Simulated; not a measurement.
## Li: computed property card

Li:
```yaml
crystal:
  lattice:
    - [-3.43361, 3.43361, 3.43361]
    - [3.43361, -3.43361, 3.43361]
    - [3.43361, 3.43361, -3.43361]
  atoms:
    - { symbol: Li, position: [0.00011, 0.50000, 0.00000] }
    - { symbol: Li, position: [0.50000, 0.00000, 0.50011] }
    - { symbol: Li, position: [0.00000, 0.00011, 0.50000] }
    - { symbol: Li, position: [0.99989, 0.99989, 0.99989] }
    - { symbol: Li, position: [0.49989, 0.49989, 0.49989] }
    - { symbol: Li, position: [0.00000, 0.50011, 0.50000] }
    - { symbol: Li, position: [0.50000, 0.00000, 0.00011] }
    - { symbol: Li, position: [0.50011, 0.50000, 0.00000] }
```

Space group Im-3m (No. 229), bcc (W type); conventional cell a = b = c = 3.4336 Å, α = β = γ = 90.00°.

Method: PBEsol (plane waves, PAW). Geometry: relaxed at this level of theory. Other levels are named where they apply.

**Cell and energy**

| Property | Result |
|---|---|
| Volume per atom | 20.24 Å³ |
| Density | 0.57 g/cm³ |

**Electronic structure**

| Property | Value |
|---|---|
| Electronic character | metallic (no gap) |
| Density of states at the Fermi level | 0.43 states/eV per atom (mean over ±0.08 eV) |

**Mechanics**

| Property | Value |
|---|---|
| Bulk modulus (Birch–Murnaghan fit) | 137 kbar |
| Pressure derivative B′ | 3.3 |
| Mechanical stability | stable (all eigenvalues of C positive) |

**Phonons**

| Quantity | Result |
|---|---|
| Highest zone-centre frequency | 333 cm⁻¹ |
| Zone-centre stability | no imaginary mode at Γ |

Measured values beside these (the calculation is for a static lattice, so differences also hold thermal and zero-point effects unless the basis says static lattice):

```tsv
quantity	measured	PBEsol	basis and source
a (Å)	3.449	3.434	static lattice; 0 K; as given in Gábor I. Csonka, John P. Perdew, Adrienn Ruzsinszky et al., Physical Review B (2009), arXiv:0903.4037
B₀ (GPa)	13.8	13.7	static lattice; 0 K; corrected for temperature and zero-point phonon effects; as given in H. Levämäki, M. P. J. Punkkinen, K. Kokko et al., Physical Review B (2014), arXiv:1402.3671
```

The PBEsol relaxation kept the symmetry of its start. As this level gives no gap, phonon frequencies hold no LO–TO term and depend on the k-mesh and smearing (Fermi–Dirac, 0.1 eV here). Point labels and valley counts follow the cell and symmetry of the run, lower than the named group.

Potentials: the earlier of the program's two PAW sets. The files were generated under PBE; for other functionals the program regenerates the frozen cores, and for LDA and PBEsol the local potential too.
